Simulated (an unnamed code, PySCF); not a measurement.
System: propyl chloride, C₃H₇Cl, charge 0, multiplicity 1. SMILES: CCCCl
Geometry from a B3LYP-D3(BJ)/def2-TZVP (unnamed code) optimisation:
```
C
H 1 1.0920
H 1 1.0920 2 106.81
C 1 1.5158 2 109.09 3 117.79
H 4 1.0883 1 111.73 2 -177.01
H 4 1.0883 5 108.92 1 123.92
C 1 1.5283 2 110.25 3 -119.79
H 7 1.0907 1 110.74 2 58.84
H 7 1.0923 8 107.73 1 -121.98
H 7 1.0923 8 107.73 9 -116.03
Cl 4 1.8082 5 106.18 6 113.97
```
Charge 0, spin multiplicity 1.

B3LYP/6-311+G** beside other levels, property by property. Terms: atomisation electronic, to ground-state atoms; open shells spin-unrestricted; 6-31G* and kin with 6d, 5d where marked; spin-orbit terms left out; 6-311+G** with 5d, 6d on Na to Ar in the unnamed code; valence correlation only; non-relativistic; dispersion terms only where a functional's name holds one. CBS(X,Y): correlation extrapolated as X^-3; Hartree-Fock from the larger set. The bracket is a focal-point correction in the basis named. Ab initio and DFT rows: single points at B3LYP-D3(BJ) geometries (unnamed code), with unscaled harmonic terms from B3LYP/6-31G* at its own minima, enthalpies of formation by atomisation with measured atoms.

Measured values: G2/97 table in ASE (Curtiss et al.); NIST CCCBDB, as tabulated in the package chemicals; they hold spin-orbit and core effects, anharmonicity and other conformers. Coupled cluster (unnamed code) is a level with limits of its own, used here on species with T1 under 0.025 (0.045 for open shells) and stable references: (a) RI-MP2/CBS(cc-pV(T+d)Z,cc-pV(Q+d)Z)+[CCSD(T)-MP2]/cc-pV(D+d)Z; (b) RI-MP2/CBS(cc-pV(T+d)Z,cc-pV(Q+d)Z)+[CCSD(T)-MP2]/cc-pV(T+d)Z.

```json
[
 {"property": "atomisation energy (kcal/mol)", "B3LYP/6-311+G** (unnamed code)": "973.3", "BP86/def2-SVP (PySCF)": "1011.5", "B3LYP/STO-3G (unnamed code)": "1170.8", "B3LYP/6-31G* (unnamed code)": "980.8", "to compare with": "986.6 coupled cluster (b)"},
 {"property": "C-H bond dissociation enthalpy at 298 K, to C[CH]CCl + H atom (kcal/mol)", "B3LYP/6-311+G** (unnamed code)": "92.8", "BP86/def2-SVP (PySCF)": "93.3", "B3LYP/STO-3G (unnamed code)": "121.7", "B3LYP/6-31G* (unnamed code)": "94.3", "to compare with": "99.1 coupled cluster (a)"},
 {"property": "C-C bond dissociation enthalpy at 298 K, to [CH2]CCl + [CH3] (CH3) (kcal/mol)", "B3LYP/6-311+G** (unnamed code)": "80.8", "BP86/def2-SVP (PySCF)": "87.1", "B3LYP/STO-3G (unnamed code)": "109.9", "B3LYP/6-31G* (unnamed code)": "85.2", "to compare with": "90.1 coupled cluster (b)"},
 {"property": "enthalpy of formation at 298 K (kcal/mol)", "B3LYP/6-311+G** (unnamed code)": "-18.2", "BP86/def2-SVP (PySCF)": "-56.4", "B3LYP/STO-3G (unnamed code)": "-215.7", "B3LYP/6-31G* (unnamed code)": "-25.7", "to compare with": "-31.5 measured"},
 {"property": "C-H bond dissociation enthalpy at 298 K, to CC[CH]Cl + H atom (kcal/mol)", "B3LYP/6-311+G** (unnamed code)": "95.1", "BP86/def2-SVP (PySCF)": "93.9", "B3LYP/STO-3G (unnamed code)": "124.9", "B3LYP/6-31G* (unnamed code)": "96.1", "to compare with": "98.8 coupled cluster (a)"},
 {"property": "C-H bond dissociation enthalpy at 298 K, to [CH2]CCCl + H atom (kcal/mol)", "B3LYP/6-311+G** (unnamed code)": "98.9", "BP86/def2-SVP (PySCF)": "100.0", "B3LYP/STO-3G (unnamed code)": "129.5", "B3LYP/6-31G* (unnamed code)": "100.4", "to compare with": "102.7 coupled cluster (a)"},
 {"property": "size of the dipole moment (D)", "B3LYP/6-311+G** (unnamed code)": "2.33", "BP86/def2-SVP (PySCF)": "2.01", "B3LYP/STO-3G (unnamed code)": "2.38", "B3LYP/6-31G* (unnamed code)": "2.33", "to compare with": "2.05 measured"},
 {"property": "C-Cl bond dissociation enthalpy at 298 K, to [CH2]CC + Cl atom (kcal/mol)", "B3LYP/6-311+G** (unnamed code)": "77.9", "BP86/def2-SVP (PySCF)": "83.7", "B3LYP/STO-3G (unnamed code)": "91.0", "B3LYP/6-31G* (unnamed code)": "80.3", "to compare with": "86.6 coupled cluster (b)"}
]
```

As the rows show:
- atomisation energy: B3LYP/6-311+G** lies 13.3 kcal/mol below coupled cluster.
- C-H bond dissociation enthalpy at 298 K, to C[CH]CCl + H atom: B3LYP/6-311+G** lies 6.3 kcal/mol below coupled cluster.
- C-C bond dissociation enthalpy at 298 K, to [CH2]CCl + [CH3] (CH3): B3LYP/6-311+G** lies 9.3 kcal/mol below coupled cluster.
- enthalpy of formation at 298 K: B3LYP/6-311+G** lies 13.3 kcal/mol above the measured value.
- C-H bond dissociation enthalpy at 298 K, to CC[CH]Cl + H atom: B3LYP/6-311+G** lies 3.7 kcal/mol below coupled cluster.
- C-H bond dissociation enthalpy at 298 K, to [CH2]CCCl + H atom: B3LYP/6-311+G** lies 3.8 kcal/mol below coupled cluster.
- size of the dipole moment: B3LYP/6-311+G** lies 0.28 D above the measured value.
- C-Cl bond dissociation enthalpy at 298 K, to [CH2]CC + Cl atom: B3LYP/6-311+G** lies 8.7 kcal/mol below coupled cluster.

The properties are those with a value to compare with, at most eight drawn at random. No case is left out for the size of its miss. Left out are saddle points of the reference geometry, anions that the best level run finds unbound, excited spin states, species near biochemistry, cases with under five habitual levels, runs that failed or whose electronic state is in doubt, and table entries that another table contradicts.
